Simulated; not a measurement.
# CHFO: geometry and vibrations

Aim: relax CHFO from a cheap starting geometry, then compute its harmonic vibrations to see whether it is a minimum and to get the zero-point energy and entropy.

The runs use an electronic-structure code, Gaussian basis; RKS PBE0-D4/def2-TZVP.

Plan: relaxation at PBE-D4/def2-SVP; relaxation at PBE0-D4/def2-TZVP; harmonic vibrations at the same level.

1 further run of the same task is left out (set aside as unsound or not needed).

**Experimental background.**

From CRC Handbook of Chemistry and Physics, for the gas of CHFO at 298.15 K: entropy 246.6 J/mol/K.

The results are compared with them further down.

## (1) Where the work starts

SMILES `O=CF`, 4 atoms, charge 0, spin multiplicity 1.

Atoms are counted from 1 here; the program's logs count them from 0.

Bond lengths: O1–C2 1.171 Å, C2–F3 1.341 Å, C2–H4 1.098 Å. Angles: O1–C2–F3 122.3°, O1–C2–H4 129.0°, F3–C2–H4 108.7°.

Coordinates:

```mol
CHFO
  3D, bonds by distance, orders not assigned

  4  3  0  0  0  0  0  0  0  0999 V2000
   -0.8897    0.1960    0.8300 O   0  0
   -0.0497    0.0733    0.0229 C   0  0
    0.5844   -1.0909   -0.1814 F   0  0
    0.3550    0.8215   -0.6716 H   0  0
  1  2  8  0
  2  3  8  0
  2  4  8  0
M  END
```

The start is a force-field geometry with small random shifts, so a cheaper pass at PBE-D4/def2-SVP comes first.

## (2) Relaxation at PBE-D4/def2-SVP (cheap first pass)

in.yaml reads:

```yaml
crystal:
  periodic: [false, false, false]
  atoms:
    - {symbol: O, position_ang: [-0.889680, 0.196020, 0.829980]}
    - {symbol: C, position_ang: [-0.049740, 0.073340, 0.022930]}
    - {symbol: F, position_ang: [0.584370, -1.090860, -0.181350]}
    - {symbol: H, position_ang: [0.355050, 0.821510, -0.671560]}
basis:
  gaussian: {orbitals: def2-SVP}
hamiltonian: {xc: pbe, dispersion: d4}
relax: {f_tol: 0.03, max_steps: 200}
```

The run is started by

```sh
$ dft run in.yaml --threads 4 --pin off --events-out ev --progress --plain --max-ram 10444MiB
```

Log, cut to the lines that bear on the results:

```text
Functional definition: PBE
  name "PBE"
  cite "Perdew, Burke & Ernzerhof, Phys. Rev. Lett. 77, 3865 (1996) doi:10.1103/PhysRevLett.77.3865"
  parent pbe
[...]
507 factors; their error is unknown
[...]
mean field -5806.66096416 eV, -213.3908545367 hartree, gradient 8.0e-5 eV, S^2 0.000000; 0 other end points of the search recorded, 0 dependent functions left out
[...]
reference -5806.66097864 eV, -213.3908550689 hartree; 12, 12 occupied and 35, 35 virtual orbitals, 507 factors
relax step   1: F+E_penalty+E_count = -5806.69273627 eV  Δ(F+E_penalty+E_count) = +0.000e0 eV  max|allowed force component| = 1.426e0 eV/Å  Δτ_max = 0.0000 Å  (23 SCF iters, accepted)
[...]
relax step   4: F+E_penalty+E_count = -5806.72242888 eV  Δ(F+E_penalty+E_count) = -1.509e-3 eV  max|allowed force component| = 1.442e-1 eV/Å  Δτ_max = 0.0070 Å  (27 SCF iters, accepted)
[...]
relax step   5: F+E_penalty+E_count = -5806.72266497 eV  Δ(F+E_penalty+E_count) = -2.361e-4 eV  max|allowed force component| = 1.531e-2 eV/Å  Δτ_max = 0.0027 Å  (27 SCF iters, accepted)
507 factors; their error is unknown
mean field -5806.69094630 eV, -213.3919563601 hartree, gradient 1.1e-5 eV, S^2 0.000000; 1 other end points of the search recorded, 0 dependent functions left out
[...]
reference -5806.69096094 eV, -213.3919568979 hartree; 12, 12 occupied and 35, 35 virtual orbitals, 507 factors
Total energy: -5806.72267961 eV, -213.3931225376 hartree
Atom 0 at    -0.902720     0.203945     0.840298 Å, force    -0.012419     0.011361     0.008678 eV/Å
Atom 1 at    -0.048206     0.065619     0.024215 Å, force     0.013533    -0.005939    -0.012454 eV/Å
Atom 2 at     0.593290    -1.104964    -0.185013 Å, force     0.003609     0.009890    -0.007148 eV/Å
Atom 3 at     0.357635     0.835410    -0.679500 Å, force    -0.004722    -0.015311     0.010924 eV/Å
Dipole moment:     0.202497     0.176716    -0.272632 e Å
```

Wall time 1.7 s (4 threads of Arm Neoverse V1, shared host).

Along the way: (the energy doesn't fall at every step)

```tsv
step	energy from step 1 (eV)	largest force component (eV/Å)
1	0.0000	1.4263
2	-0.0282	0.1719
3	0.0045	0.8748
4	-0.0297	0.1442
5	-0.0299	0.0153
```

Distances of close pairs at the start and the end, largest changes first:

```tsv
bond	before (Å)	after (Å)	change (Å)
C2–H4	1.098	1.119	+0.021
O1–C2	1.171	1.190	+0.018
C2–F3	1.341	1.351	+0.010
```

## (3) Geometry optimisation, PBE0-D4/def2-TZVP

in.yaml reads:

```yaml
crystal:
  periodic: [false, false, false]
  atoms:
    - {symbol: O, position_ang: [-0.902720, 0.203945, 0.840298]}
    - {symbol: C, position_ang: [-0.048206, 0.065619, 0.024215]}
    - {symbol: F, position_ang: [0.593290, -1.104964, -0.185013]}
    - {symbol: H, position_ang: [0.357635, 0.835410, -0.679500]}
basis:
  gaussian: {orbitals: def2-TZVP}
hamiltonian: {xc: pbe0, dispersion: d4}
relax: {f_tol: 0.005, max_steps: 150}
```

Launched as before.

Log, cut to the lines that bear on the results:

```text
Functional definition: PBE0
  name "PBE0"
  cite "Adamo & Barone, J. Chem. Phys. 110, 6158 (1999) doi:10.1063/1.478522"
  cite "Perdew, Burke & Ernzerhof, Phys. Rev. Lett. 77, 3865 (1996) doi:10.1103/PhysRevLett.77.3865"
  parent pbe
[...]
531 factors; their error is unknown
[...]
mean field -5813.50823803 eV, -213.6424872103 hartree, gradient 3.0e-5 eV, S^2 0.000000; 0 other end points of the search recorded, 0 dependent functions left out
[...]
reference -5813.50825442 eV, -213.6424878125 hartree; 12, 12 occupied and 87, 87 virtual orbitals, 531 factors
relax step   1: F+E_penalty+E_count = -5813.53394703 eV  Δ(F+E_penalty+E_count) = +0.000e0 eV  max|allowed force component| = 1.195e0 eV/Å  Δτ_max = 0.0000 Å  (24 SCF iters, accepted)
[...]
relax step   5: F+E_penalty+E_count = -5813.56124916 eV  Δ(F+E_penalty+E_count) = -3.917e-5 eV  max|allowed force component| = 1.558e-2 eV/Å  Δτ_max = 0.0016 Å  (33 SCF iters, accepted)
[...]
relax step   6: F+E_penalty+E_count = -5813.56125232 eV  Δ(F+E_penalty+E_count) = -3.156e-6 eV  max|allowed force component| = 2.254e-3 eV/Å  Δτ_max = 0.0003 Å  (33 SCF iters, accepted)
531 factors; their error is unknown
[...]
mean field -5813.53551443 eV, -213.6434895994 hartree, gradient 8.2e-6 eV, S^2 0.000000; 1 other end points of the search recorded, 0 dependent functions left out
[...]
reference -5813.53553074 eV, -213.6434901989 hartree; 12, 12 occupied and 87, 87 virtual orbitals, 531 factors
Total energy: -5813.56126863 eV, -213.6444360488 hartree
Atom 0 at    -0.889346     0.201130     0.827770 Å, force     0.000385     0.001084    -0.000801 eV/Å
Atom 1 at    -0.046414     0.067565     0.021613 Å, force    -0.000226    -0.002254     0.001083 eV/Å
Atom 2 at     0.585203    -1.091761    -0.181759 Å, force     0.000132     0.000546    -0.000341 eV/Å
Atom 3 at     0.350555     0.823076    -0.667624 Å, force    -0.000291     0.000624     0.000060 eV/Å
Dipole moment:     0.224417     0.209878    -0.307469 e Å
```

It took 3.7 s on 4 threads of Arm Neoverse V1, shared host.

Relaxation path: (the energy doesn't fall at every step)

```tsv
step	energy from step 1 (eV)	largest force component (eV/Å)
1	0.0000	1.1952
2	-0.0259	0.2009
3	-0.0206	0.3753
4	-0.0273	0.0278
5	-0.0273	0.0156
6	-0.0273	0.0023
```

Distances of close pairs at the start and the end, largest changes first:

```tsv
bond	before (Å)	after (Å)	change (Å)
C2–H4	1.119	1.097	-0.022
O1–C2	1.190	1.174	-0.016
C2–F3	1.351	1.336	-0.015
```

Mulliken charges at the end point, from the run's report:

```tsv
atom	value (e)
O1	-0.21
C2	0.25
F3	-0.15
H4	0.11
```

## (4) Vibrations by finite differences

in.yaml reads:

```yaml
crystal:
  periodic: [false, false, false]
  atoms:
    - {symbol: O, position_ang: [-0.889346, 0.201130, 0.827770]}
    - {symbol: C, position_ang: [-0.046414, 0.067565, 0.021613]}
    - {symbol: F, position_ang: [0.585203, -1.091761, -0.181759]}
    - {symbol: H, position_ang: [0.350555, 0.823076, -0.667624]}
basis:
  gaussian: {orbitals: def2-TZVP}
hamiltonian: {xc: pbe0, dispersion: d4}
phonons: {temperatures: {t_min: 298.15, t_max: 900, t_step: 200}}
```

Same command.

Log, cut to the lines that bear on the results:

```text
Functional definition: PBE0
  name "PBE0"
  cite "Adamo & Barone, J. Chem. Phys. 110, 6158 (1999) doi:10.1063/1.478522"
  cite "Perdew, Burke & Ernzerhof, Phys. Rev. Lett. 77, 3865 (1996) doi:10.1103/PhysRevLett.77.3865"
  parent pbe
[...]
531 factors; their error is unknown
[...]
mean field -5813.53551452 eV, -213.6434896027 hartree, gradient 3.3e-5 eV, S^2 0.000000; 0 other end points of the search recorded, 0 dependent functions left out
[...]
reference -5813.53553083 eV, -213.6434902022 hartree; 12, 12 occupied and 87, 87 virtual orbitals, 531 factors
[...]
531 factors; their error is unknown
mean field -5813.53520997 eV, -213.6434784108 hartree, gradient 2.6e-6 eV, S^2 0.000000; 0 other end points of the search recorded, 0 dependent functions left out
[...]
reference -5813.53522629 eV, -213.6434790103 hartree; 12, 12 occupied and 87, 87 virtual orbitals, 531 factors
[...]
reference -5813.53549480 eV, -213.6434888780 hartree; 12, 12 occupied and 87, 87 virtual orbitals, 531 factors
[...]
531 factors; their error is unknown
mean field -5813.53548070 eV, -213.6434883597 hartree, gradient 2.7e-6 eV, S^2 0.000000; 0 other end points of the search recorded, 0 dependent functions left out
[...]
reference -5813.53549702 eV, -213.6434889595 hartree; 12, 12 occupied and 87, 87 virtual orbitals, 531 factors
Total energy: -5813.56126872 eV, -213.6444360522 hartree
Atom 0 at    -0.889346     0.201130     0.827770 Å, force     0.000384     0.001078    -0.000798 eV/Å
Atom 1 at    -0.046414     0.067565     0.021613 Å, force    -0.000234    -0.002219     0.001077 eV/Å
Atom 2 at     0.585203    -1.091761    -0.181759 Å, force     0.000142     0.000519    -0.000341 eV/Å
Atom 3 at     0.350555     0.823076    -0.667624 Å, force    -0.000292     0.000622     0.000062 eV/Å
Dipole moment:     0.224417     0.209876    -0.307469 e Å
Vibrations: 677.34 1043.91 1110.32 1371.03 1920.90 3095.14 cm⁻¹, zero-point energy 0.571483 eV
```

Run time: 5.5 s. Hardware: 4 threads of Arm Neoverse V1, shared host.

Motions are named by where the mode's potential energy lies. Wavenumbers, unscaled:

```tsv
mode	cm⁻¹	motion
1	677	bend
2	1044	out-of-plane bend
3	1110	C–F stretch
4	1371	bend
5	1921	C–O stretch
6	3095	C–H stretch
```

Ideal gas, rigid rotor and harmonic oscillator at 298.15 K and 1 bar, with symmetry number 1:

```tsv
term	value
zero-point energy	55.1 kJ/mol
H(298) − E	65.5 kJ/mol
entropy, translation	157.1 J/(mol K)
entropy, rotation	87.3 J/(mol K)
entropy, vibration	2.1 J/(mol K)
entropy, total	246.5 J/(mol K)
```

## (5) Outcome

```
                  quantity            value
               point group               Cs
                     steps            5 + 6
shift from the start (rms)          0.005 Å
              total energy    -5813.5613 eV
           dispersion term          -26 meV
             dipole moment           2.09 D
lowest, highest wavenumber   677, 3095 cm⁻¹
         zero-point energy      55.1 kJ/mol
       entropy at 298.15 K  246.5 J/(mol K)
```

What this shows: The atoms moved 0.005 Å (rms) from the start; the bond that changed most is C2–F3, from 1.341 to 1.336 Å. All wavenumbers are real, so the end point is a minimum. The stiffest mode, 3095 cm⁻¹, is a C–H stretch. Harmonic hybrid wavenumbers usually lie a few per cent above measured fundamentals. The largest Mulliken charge, +0.25 e, sits on C2.

Measured value: 246.6 J/mol/K (298.15 K; CRC Handbook of Chemistry and Physics); the calculated entropy at 298.15 K, 246.50 J/mol/K, differs by -0.10 J/mol/K.
